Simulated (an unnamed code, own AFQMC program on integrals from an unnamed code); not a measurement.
# SiHS2+ (singlet): AFQMC on the coupled-cluster ladder, cc-pVDZ

Aim: compute SiHS2+ (singlet) with auxiliary-field quantum Monte Carlo on the same integrals as coupled cluster, and set the energies side by side.

Program: unnamed code, Gaussian basis, and an in-house AFQMC program on its integrals; all values are calculated. Level of theory: cc-pVDZ, frozen cores. These are calculated values, not measurements.

Plan: CCSD(T) on RHF; PBE (unrestricted); CCSDT(Q) on RHF; r2SCAN (unrestricted); CCSD(T) on RHF; PBE0 (unrestricted); B3LYP (unrestricted); wB97M-V (unrestricted); B2PLYP (unrestricted); CCSD(T) on RHF; PBE (unrestricted); r2SCAN (unrestricted); PBE0 (unrestricted); B3LYP (unrestricted); wB97M-V (unrestricted); B2PLYP (unrestricted); Phaseless AFQMC, CISD trial on RHF; UHF; CCSD(T) on UHF; CCSDT(Q) on UHF; Phaseless AFQMC, CISD trial on UHF.

37 further runs of the same task are left out: 5 that didn't finish, 32 set aside as unsound or not needed.

### 1 The geometry

The geometry is a PBE0/def2-TZVP stationary point (not a proven minimum) of the parent state, kept for this charge and spin.

4 atoms, charge 1, spin multiplicity 1.

Atoms are counted from 1 here; the program's logs count them from 0.

Bond lengths: Si1–S2 1.991 Å, Si1–S3 1.991 Å, Si1–H4 1.481 Å. Angles: S2–Si1–S3 111.9°, S2–Si1–H4 124.0°, S3–Si1–H4 124.0°.

As a file:

| atom | x (Å) | y (Å) | z (Å) |
| --- | --- | --- | --- |
| Si1 | 0.0000 | -0.7506 | 0.0000 |
| S2 | 0.0000 | 0.3638 | -1.6494 |
| S3 | 0.0000 | 0.3638 | 1.6494 |
| H4 | 0.0000 | -2.2312 | 0.0000 |

### 2 CCSD(T) on RHF

File in.yaml:

```yaml
crystal:
  periodic: [false, false, false]
  atoms:
    - {symbol: Si, position_ang: [0.000000, -0.750640, 0.000000]}
    - {symbol: S, position_ang: [0.000000, 0.363808, -1.649401]}
    - {symbol: S, position_ang: [0.000000, 0.363808, 1.649401]}
    - {symbol: H, position_ang: [0.000000, -2.231198, 0.000000]}
basis:
  gaussian: {orbitals: cc-pVDZ}
total_charge: 1
magnetization: {spin_polarized: false}
correlation: {method: ccsd_t, electrons: outside_noble_gas, hamiltonian_folder: ham}
```

Launch:

```bash
> dft run in.yaml --threads 1 --pin off --events-out ev --progress --plain --max-ram 24576MiB --backend cuda --devices 0, --max-vram 18GiB
```

Log, cut to the lines that bear on the results:

```text
Functional definition: HF
  name "HF"
  cite "Fock, Z. Phys. 61, 126 (1930) doi:10.1007/BF01340294"
  parent pbe
[...]
612 factors; integrals over basis functions are off by at most 1.1e-3 eV
[...]
mean field -29502.80592256 eV, -1084.2081199338 hartree, gradient 5.3e-6 eV, S^2 0.000000; 7 other end points of the search recorded, 0 dependent functions left out; unrestricted orbitals would lower it
[...]
determinant -29502.80592256 eV, -1084.2081199338 hartree, with singles and doubles -29513.62185490 eV, -1084.6055981162 hartree
determinant -29502.12714110 eV, -1084.1831751753 hartree, with singles and doubles -29512.56341624 eV, -1084.5667012128 hartree
determinant -29500.14826387 eV, -1084.1104527787 hartree, with singles and doubles -29511.84902368 eV, -1084.5404477706 hartree
[...]
unrestricted determinant -29505.23100286 eV, -1084.2972399913 hartree, S^2 0.9942
15 core orbitals not correlated: weight in the atoms' cores, before any rotation towards them, 1.000 or more for the frozen orbitals, at most 0.000 for the correlated occupied ones
reference -29502.80592256 eV, -1084.2081199338 hartree; 8, 8 occupied and 36, 36 virtual orbitals, 612 factors
second order -9.82504612 eV of doubles, -0.00000000 eV of singles
cycle   1  -10.02763800 eV  change   -9.9e-1 eV  update   1.2e-1
[...]
cycle  15  -10.83428703 eV  change   -3.6e-6 eV  update   4.2e-6
perturbative correction -0.81575342 eV, -0.0299783853 hartree
WARN: these amplitudes may be one of several solutions (largest doubles amplitude 0.37, level shift 1.90 eV)
Total energy: -29514.45596301 eV, -1084.6362510239 hartree
```

It took 17 s on 1 × NVIDIA H100 80GB HBM3 with 1 thread of AMD EPYC 7R13 (Zen 3), shared host; peak host memory 1.6 GiB.

From the report: correlation -11.6500 eV; T1 0.036; largest double amplitude 0.37. The report flags that the cluster equations may have other roots.

This run also writes the integrals to the folder ham.

### 3 PBE (unrestricted)

in.yaml, as its differences from that of step 2:

```diff
@@ -10,3 +10,4 @@
 total_charge: 1
-magnetization: {spin_polarized: false}
-correlation: {method: ccsd_t, electrons: outside_noble_gas, hamiltonian_folder: ham}
+magnetization: {spin_polarized: true, initial_magnetization: 0}
+hamiltonian: {xc: {name: PBE}}
+output: {orbitals: {seedname: orbitals}}
```

Launch:

```bash
> dft run in.yaml --threads 1 --pin off --events-out ev --progress --plain --max-ram 8192MiB --backend cpu
```

Log, cut to the lines that bear on the results:

```text
Functional definition: PBE
  name "PBE"
  cite "Perdew, Burke & Ernzerhof, Phys. Rev. Lett. 77, 3865 (1996) doi:10.1103/PhysRevLett.77.3865"
  parent pbe
[...]
612 factors; integrals over basis functions are off by at most 1.1e-3 eV
[...]
mean field -29542.01589811 eV, -1085.6490599579 hartree, gradient 4.9e-6 eV, S^2 0.868819; 24 other end points of the search recorded, 0 dependent functions left out
reference -29542.01592832 eV, -1085.6490610682 hartree; 23, 23 occupied and 36, 36 virtual orbitals, 612 factors
Total energy: -29542.01592832 eV, -1085.6490610682 hartree
```

Run time: 22 s. Hardware: 1 thread of AMD EPYC 7R13 (Zen 3), shared host; peak memory 1.6 GiB.

From the report: ⟨S²⟩ of the determinant 0.869 (pure singlet: 0.00). The determinant is far from a pure spin state, so its energy mixes those of several spin states (harmless only where they are near-degenerate, as at dissociation).

### 4 CCSDT(Q) on RHF

in.yaml, as its differences from that of step 3:

```diff
@@ -10,4 +10,3 @@
 total_charge: 1
-magnetization: {spin_polarized: true, initial_magnetization: 0}
-hamiltonian: {xc: {name: PBE}}
-output: {orbitals: {seedname: orbitals}}
+magnetization: {spin_polarized: false}
+correlation: {method: ccsdt_q, electrons: outside_noble_gas}
```

Launch:

```bash
> dft run in.yaml --threads 1 --pin off --events-out ev --progress --plain --max-ram 24576MiB --backend cuda --devices 0, --max-vram 18GiB
```

Log, cut to the lines that bear on the results:

```text
Functional definition: HF
  name "HF"
  cite "Fock, Z. Phys. 61, 126 (1930) doi:10.1007/BF01340294"
  parent pbe
[...]
1152 factors; integrals over basis functions are off by at most 2.4e-7 eV
[...]
mean field -29502.80603044 eV, -1084.2081238985 hartree, gradient 4.9e-6 eV, S^2 0.000000; 7 other end points of the search recorded, 0 dependent functions left out; unrestricted orbitals would lower it
[...]
reference -29502.80603044 eV, -1084.2081238985 hartree; 8, 8 occupied and 36, 36 virtual orbitals, 1152 factors
second order -9.82507753 eV of doubles, -0.00000000 eV of singles
cycle   1  -10.02764289 eV  change   -9.9e-1 eV  update   1.4e-1
[...]
cycle  25  -11.67356053 eV  change    1.4e-7 eV  update   6.6e-7
perturbative correction -0.13764950 eV, -0.0050585258 hartree
WARN: these amplitudes may be one of several solutions (largest doubles amplitude 0.55, level shift 1.90 eV)
Total energy: -29514.61724047 eV, -1084.6421778613 hartree
```

Run time: 18 s. Hardware: 1 × NVIDIA H100 80GB HBM3 with 1 thread of AMD EPYC 7R13 (Zen 3), shared host; peak host memory 1.6 GiB.

From the report: correlation -11.8112 eV; T1 0.043; largest double amplitude 0.55. The report flags that the cluster equations may have other roots.

### 5 r2SCAN (unrestricted)

in.yaml, as its differences from that of step 4:

```diff
@@ -10,3 +10,3 @@
 total_charge: 1
-magnetization: {spin_polarized: false}
-correlation: {method: ccsdt_q, electrons: outside_noble_gas}
+magnetization: {spin_polarized: true, initial_magnetization: 0}
+hamiltonian: {xc: {name: r2SCAN}}
```

Launch:

```bash
> dft run in.yaml --threads 1 --pin off --events-out ev --progress --plain --max-ram 8192MiB --backend cpu
```

Log, cut to the lines that bear on the results:

```text
Functional definition: r2SCAN
  name "r2SCAN"
  cite "Furness, Kaplan, Ning, Perdew & Sun, J. Phys. Chem. Lett. 11, 8208 (2020) doi:10.1021/acs.jpclett.0c02405"
  cite "Furness, Kaplan, Ning, Perdew & Sun, J. Phys. Chem. Lett. 11, 9248 (2020) doi:10.1021/acs.jpclett.0c03077"
  parent r2scan
[...]
612 factors; integrals over basis functions are off by at most 1.1e-3 eV
[...]
mean field -29553.10295486 eV, -1086.0565017784 hartree, gradient 2.0e-6 eV, S^2 0.889022; 18 other end points of the search recorded, 0 dependent functions left out
reference -29553.10296371 eV, -1086.0565021037 hartree; 23, 23 occupied and 36, 36 virtual orbitals, 612 factors
Total energy: -29553.10296371 eV, -1086.0565021037 hartree
```

It took 52 s on 1 thread of AMD EPYC 7R13 (Zen 3), shared host; peak memory 1.6 GiB.

From the report: ⟨S²⟩ of the determinant 0.889 (pure singlet: 0.00). The determinant is far from a pure spin state, so its energy mixes those of several spin states (harmless only where they are near-degenerate, as at dissociation).

### 6 CCSD(T) on RHF

in.yaml, as its differences from that of step 5:

```diff
@@ -8,5 +8,5 @@
 basis:
-  gaussian: {orbitals: cc-pVDZ}
+  gaussian: {orbitals: def2-TZVPP}
 total_charge: 1
-magnetization: {spin_polarized: true, initial_magnetization: 0}
-hamiltonian: {xc: {name: r2SCAN}}
+magnetization: {spin_polarized: false}
+correlation: {method: ccsd_t, electrons: outside_noble_gas}
```

Launch:

```bash
> dft run in.yaml --threads 1 --pin off --events-out ev --progress --plain --max-ram 24576MiB --backend cuda --devices 0, --max-vram 18GiB
```

Log, cut to the lines that bear on the results:

```text
Functional definition: HF
  name "HF"
  cite "Fock, Z. Phys. 61, 126 (1930) doi:10.1007/BF01340294"
  parent pbe
[...]
806 factors; integrals over basis functions are off by at most 1.2e-3 eV
[...]
mean field -29503.71582487 eV, -1084.2415582272 hartree, gradient 2.6e-6 eV, S^2 0.000000; 8 other end points of the search recorded, 0 dependent functions left out; unrestricted orbitals would lower it
[...]
reference -29503.71582487 eV, -1084.2415582272 hartree; 8, 8 occupied and 117, 117 virtual orbitals, 806 factors
second order -12.40048744 eV of doubles, -0.00000000 eV of singles
cycle   1  -12.57435122 eV  change    -1.1e0 eV  update   1.2e-1
[...]
cycle  16  -13.39956640 eV  change   -1.1e-6 eV  update   1.7e-6
perturbative correction -1.14651541 eV, -0.0421336642 hartree
WARN: these amplitudes may be one of several solutions (largest doubles amplitude 0.34, level shift 1.86 eV)
Total energy: -29518.26190668 eV, -1084.7761168741 hartree
```

It took 41 s on 1 × NVIDIA H100 80GB HBM3 with 1 thread of AMD EPYC 7R13 (Zen 3), shared host; peak host memory 1.6 GiB.

From the report: correlation -14.5461 eV; T1 0.033; largest double amplitude 0.34. The report flags that the cluster equations may have other roots.

### 7 PBE0 (unrestricted)

in.yaml, as its differences from that of step 6:

```diff
@@ -8,5 +8,6 @@
 basis:
-  gaussian: {orbitals: def2-TZVPP}
+  gaussian: {orbitals: cc-pVDZ}
 total_charge: 1
-magnetization: {spin_polarized: false}
-correlation: {method: ccsd_t, electrons: outside_noble_gas}
+magnetization: {spin_polarized: true, initial_magnetization: 0}
+hamiltonian: {xc: {name: PBE0}}
+output: {orbitals: {seedname: orbitals}}
```

Launch:

```bash
> dft run in.yaml --threads 1 --pin off --events-out ev --progress --plain --max-ram 8192MiB --backend cpu
```

Log, cut to the lines that bear on the results:

```text
Functional definition: PBE0
  name "PBE0"
  cite "Adamo & Barone, J. Chem. Phys. 110, 6158 (1999) doi:10.1063/1.478522"
  cite "Perdew, Burke & Ernzerhof, Phys. Rev. Lett. 77, 3865 (1996) doi:10.1103/PhysRevLett.77.3865"
  parent pbe
[...]
612 factors; integrals over basis functions are off by at most 1.1e-3 eV
[...]
mean field -29544.42742569 eV, -1085.7376819618 hartree, gradient 7.4e-6 eV, S^2 0.913991; 10 other end points of the search recorded, 0 dependent functions left out
reference -29544.42744849 eV, -1085.7376828000 hartree; 23, 23 occupied and 36, 36 virtual orbitals, 612 factors
Total energy: -29544.42744849 eV, -1085.7376828000 hartree
```

Run time: 15 s. Hardware: 1 thread of AMD EPYC 7R13 (Zen 3), shared host; peak memory 1.6 GiB.

From the report: ⟨S²⟩ of the determinant 0.914 (pure singlet: 0.00). The determinant is far from a pure spin state, so its energy mixes those of several spin states (harmless only where they are near-degenerate, as at dissociation).

### 8 B3LYP (unrestricted)

in.yaml, as its differences from that of step 7:

```diff
@@ -11,3 +11,2 @@
 magnetization: {spin_polarized: true, initial_magnetization: 0}
-hamiltonian: {xc: {name: PBE0}}
-output: {orbitals: {seedname: orbitals}}
+hamiltonian: {xc: {name: B3LYP}}
```

Same command.

Log, cut to the lines that bear on the results:

```text
Functional definition: B3LYP
  name "B3LYP"
  cite "Stephens, Devlin, Chabalowski & Frisch, J. Phys. Chem. 98, 11623 (1994) doi:10.1021/j100096a001"
  cite "Becke, Phys. Rev. A 38, 3098 (1988) doi:10.1103/PhysRevA.38.3098"
  cite "Lee, Yang & Parr, Phys. Rev. B 37, 785 (1988) doi:10.1103/PhysRevB.37.785"
  cite "Vosko, Wilk & Nusair, Can. J. Phys. 58, 1200 (1980) doi:10.1139/p80-159"
[...]
612 factors; integrals over basis functions are off by at most 1.1e-3 eV
[...]
mean field -29556.66066257 eV, -1086.1872451254 hartree, gradient 3.8e-6 eV, S^2 0.883485; 13 other end points of the search recorded, 0 dependent functions left out
reference -29556.66088600 eV, -1086.1872533362 hartree; 23, 23 occupied and 36, 36 virtual orbitals, 612 factors
Total energy: -29556.66088600 eV, -1086.1872533362 hartree
```

Wall time 20 s (1 thread of AMD EPYC 7R13 (Zen 3), shared host); peak memory 1.6 GiB.

From the report: ⟨S²⟩ of the determinant 0.883 (pure singlet: 0.00). The determinant is far from a pure spin state, so its energy mixes those of several spin states (harmless only where they are near-degenerate, as at dissociation).

### 9 wB97M-V (unrestricted)

in.yaml, as its differences from that of step 8:

```diff
@@ -11,2 +11,3 @@
 magnetization: {spin_polarized: true, initial_magnetization: 0}
-hamiltonian: {xc: {name: B3LYP}}
+hamiltonian: {xc: {name: wB97M-V}}
+output: {orbitals: {seedname: orbitals}}
```

Same command.

Log, cut to the lines that bear on the results:

```text
Functional definition: wB97M-V
  name "wB97M-V"
  cite "Mardirossian & Head-Gordon, J. Chem. Phys. 144, 214110 (2016) doi:10.1063/1.4952647"
  cite "Becke, J. Chem. Phys. 107, 8554 (1997) doi:10.1063/1.475007"
  cite "Vydrov & Van Voorhis, J. Chem. Phys. 133, 244103 (2010) doi:10.1063/1.3521275"
  # Of w^i u^j: cxij and so on, Table III.
[...]
  gx(w, u) = 1 - cx + cx01*u + cx10*w
[...]
612 factors; integrals over basis functions are off by at most 1.1e-3 eV
185 factors; integrals over basis functions are off by at most 8.0e-6 eV
[...]
mean field -29553.60858581 eV, -1086.0750833730 hartree, gradient 1.0e-5 eV, S^2 0.921326; 7 other end points of the search recorded, 0 dependent functions left out
reference -29553.60861897 eV, -1086.0750845919 hartree; 23, 23 occupied and 36, 36 virtual orbitals, 612 factors
Total energy: -29553.60861897 eV, -1086.0750845919 hartree
```

It took 35 s on 1 thread of AMD EPYC 7R13 (Zen 3), shared host; peak memory 1.6 GiB.

From the report: ⟨S²⟩ of the determinant 0.921 (pure singlet: 0.00). The determinant is far from a pure spin state, so its energy mixes those of several spin states (harmless only where they are near-degenerate, as at dissociation).

### 10 B2PLYP (unrestricted)

in.yaml, as its differences from that of step 9:

```diff
@@ -11,3 +11,3 @@
 magnetization: {spin_polarized: true, initial_magnetization: 0}
-hamiltonian: {xc: {name: wB97M-V}}
-output: {orbitals: {seedname: orbitals}}
+hamiltonian: {xc: {name: B2PLYP}}
+correlation: {electrons: outside_noble_gas}
```

Same command.

Log, cut to the lines that bear on the results:

```text
Functional definition: B2PLYP
  name "B2PLYP"
  cite "Grimme, J. Chem. Phys. 124, 034108 (2006) doi:10.1063/1.2148954"
  cite "Becke, Phys. Rev. A 38, 3098 (1988) doi:10.1103/PhysRevA.38.3098"
  cite "Lee, Yang & Parr, Phys. Rev. B 37, 785 (1988) doi:10.1103/PhysRevB.37.785"
[...]
612 factors; integrals over basis functions are off by at most 1.1e-3 eV
[...]
mean field -29541.72601214 eV, -1085.6384068450 hartree, gradient 3.7e-6 eV, S^2 0.956785; 9 other end points of the search recorded, 0 dependent functions left out
15 core orbitals not correlated: weight in the atoms' cores, before any rotation towards them, 1.000 or more for the frozen orbitals, at most 0.000 for the correlated occupied ones
reference -29541.72615475 eV, -1085.6384120861 hartree; 8, 8 occupied and 36, 36 virtual orbitals, 612 factors
second order -9.84271160 eV of doubles, -0.00000000 eV of singles
Total energy: -29544.38368689 eV, -1085.7360745905 hartree
```

It took 8.5 s on 1 thread of AMD EPYC 7R13 (Zen 3), shared host; peak memory 1.6 GiB.

From the report: ⟨S²⟩ of the determinant 0.957 (pure singlet: 0.00). The determinant is far from a pure spin state, so its energy mixes those of several spin states (harmless only where they are near-degenerate, as at dissociation).

### 11 CCSD(T) on RHF

in.yaml, as its differences from that of step 10:

```diff
@@ -8,6 +8,5 @@
 basis:
-  gaussian: {orbitals: cc-pVDZ}
+  gaussian: {orbitals: "def2-QZVPP.json"}
 total_charge: 1
-magnetization: {spin_polarized: true, initial_magnetization: 0}
-hamiltonian: {xc: {name: B2PLYP}}
-correlation: {electrons: outside_noble_gas}
+magnetization: {spin_polarized: false}
+correlation: {method: ccsd_t, electrons: outside_noble_gas}
```

Launch:

```bash
> dft run in.yaml --threads 1 --pin off --events-out ev --progress --plain --max-ram 24576MiB --backend cuda --devices 0, --max-vram 18GiB
```

Log, cut to the lines that bear on the results:

```text
Functional definition: HF
  name "HF"
  cite "Fock, Z. Phys. 61, 126 (1930) doi:10.1007/BF01340294"
  parent pbe
[...]
1420 factors; integrals over basis functions are off by at most 1.1e-3 eV
[...]
mean field -29504.55213198 eV, -1084.2722919466 hartree, gradient 4.6e-6 eV, S^2 0.000000; 8 other end points of the search recorded, 0 dependent functions left out; unrestricted orbitals would lower it
[...]
reference -29504.55213198 eV, -1084.2722919466 hartree; 8, 8 occupied and 217, 217 virtual orbitals, 1420 factors
second order -13.38432494 eV of doubles, -0.00000000 eV of singles
cycle   1  -13.39996973 eV  change   -9.3e-1 eV  update   1.2e-1
[...]
cycle  16  -14.19733973 eV  change   -1.9e-6 eV  update   1.3e-6
perturbative correction -1.24024975 eV, -0.0455783375 hartree
WARN: these amplitudes may be one of several solutions (largest doubles amplitude 0.33, level shift 1.84 eV)
Total energy: -29519.98972146 eV, -1084.8396128958 hartree
```

It took 1.8 min on 1 × NVIDIA H100 80GB HBM3 with 1 thread of AMD EPYC 7R13 (Zen 3), shared host; peak host memory 1.6 GiB.

From the report: correlation -15.4376 eV; T1 0.032; largest double amplitude 0.33. The report flags that the cluster equations may have other roots.

### 12 PBE (unrestricted)

in.yaml, as its differences from that of step 11:

```diff
@@ -8,5 +8,6 @@
 basis:
-  gaussian: {orbitals: "def2-QZVPP.json"}
+  gaussian: {orbitals: def2-TZVP}
 total_charge: 1
-magnetization: {spin_polarized: false}
-correlation: {method: ccsd_t, electrons: outside_noble_gas}
+magnetization: {spin_polarized: true, initial_magnetization: 0}
+hamiltonian: {xc: {name: PBE}}
+output: {orbitals: {seedname: orbitals}}
```

Launch:

```bash
> dft run in.yaml --threads 1 --pin off --events-out ev --progress --plain --max-ram 8192MiB --backend cpu
```

Log, cut to the lines that bear on the results:

```text
Functional definition: PBE
  name "PBE"
  cite "Perdew, Burke & Ernzerhof, Phys. Rev. Lett. 77, 3865 (1996) doi:10.1103/PhysRevLett.77.3865"
  parent pbe
[...]
818 factors; their error is unknown
[...]
mean field -29543.01871020 eV, -1085.6859126224 hartree, gradient 7.7e-6 eV, S^2 0.861181; 24 other end points of the search recorded, 0 dependent functions left out
reference -29543.01874466 eV, -1085.6859138891 hartree; 23, 23 occupied and 94, 94 virtual orbitals, 818 factors
Total energy: -29543.01874466 eV, -1085.6859138891 hartree
```

It took 40 s on 1 thread of AMD EPYC 7R13 (Zen 3), shared host; peak memory 1.6 GiB.

From the report: ⟨S²⟩ of the determinant 0.861 (pure singlet: 0.00). The determinant is far from a pure spin state, so its energy mixes those of several spin states (harmless only where they are near-degenerate, as at dissociation).

### 13 r2SCAN (unrestricted)

in.yaml, as its differences from that of step 12:

```diff
@@ -11,3 +11,2 @@
 magnetization: {spin_polarized: true, initial_magnetization: 0}
-hamiltonian: {xc: {name: PBE}}
-output: {orbitals: {seedname: orbitals}}
+hamiltonian: {xc: {name: r2SCAN}}
```

Same command.

Log, cut to the lines that bear on the results:

```text
Functional definition: r2SCAN
  name "r2SCAN"
  cite "Furness, Kaplan, Ning, Perdew & Sun, J. Phys. Chem. Lett. 11, 8208 (2020) doi:10.1021/acs.jpclett.0c02405"
  cite "Furness, Kaplan, Ning, Perdew & Sun, J. Phys. Chem. Lett. 11, 9248 (2020) doi:10.1021/acs.jpclett.0c03077"
  parent r2scan
[...]
818 factors; their error is unknown
[...]
mean field -29554.11548153 eV, -1086.0937114474 hartree, gradient 6.9e-6 eV, S^2 0.902374; 18 other end points of the search recorded, 0 dependent functions left out
reference -29554.11549316 eV, -1086.0937118745 hartree; 23, 23 occupied and 94, 94 virtual orbitals, 818 factors
Total energy: -29554.11549316 eV, -1086.0937118745 hartree
```

Wall time 85 s (1 thread of AMD EPYC 7R13 (Zen 3), shared host); peak memory 1.6 GiB.

From the report: ⟨S²⟩ of the determinant 0.902 (pure singlet: 0.00). The determinant is far from a pure spin state, so its energy mixes those of several spin states (harmless only where they are near-degenerate, as at dissociation).

### 14 PBE0 (unrestricted)

in.yaml, as its differences from that of step 13:

```diff
@@ -11,2 +11,3 @@
 magnetization: {spin_polarized: true, initial_magnetization: 0}
-hamiltonian: {xc: {name: r2SCAN}}
+hamiltonian: {xc: {name: PBE0}}
+output: {orbitals: {seedname: orbitals}}
```

Launched as before.

Log, cut to the lines that bear on the results:

```text
Functional definition: PBE0
  name "PBE0"
  cite "Adamo & Barone, J. Chem. Phys. 110, 6158 (1999) doi:10.1063/1.478522"
  cite "Perdew, Burke & Ernzerhof, Phys. Rev. Lett. 77, 3865 (1996) doi:10.1103/PhysRevLett.77.3865"
  parent pbe
[...]
854 factors; their error is unknown
[...]
mean field -29545.37068738 eV, -1085.7723461895 hartree, gradient 9.0e-7 eV, S^2 0.919952; 10 other end points of the search recorded, 0 dependent functions left out
reference -29545.37071312 eV, -1085.7723471356 hartree; 23, 23 occupied and 94, 94 virtual orbitals, 854 factors
Total energy: -29545.37071312 eV, -1085.7723471356 hartree
```

Wall time 33 s (1 thread of AMD EPYC 7R13 (Zen 3), shared host); peak memory 1.6 GiB.

From the report: ⟨S²⟩ of the determinant 0.920 (pure singlet: 0.00). The determinant is far from a pure spin state, so its energy mixes those of several spin states (harmless only where they are near-degenerate, as at dissociation).

(Part 1 of 2 ends here.)
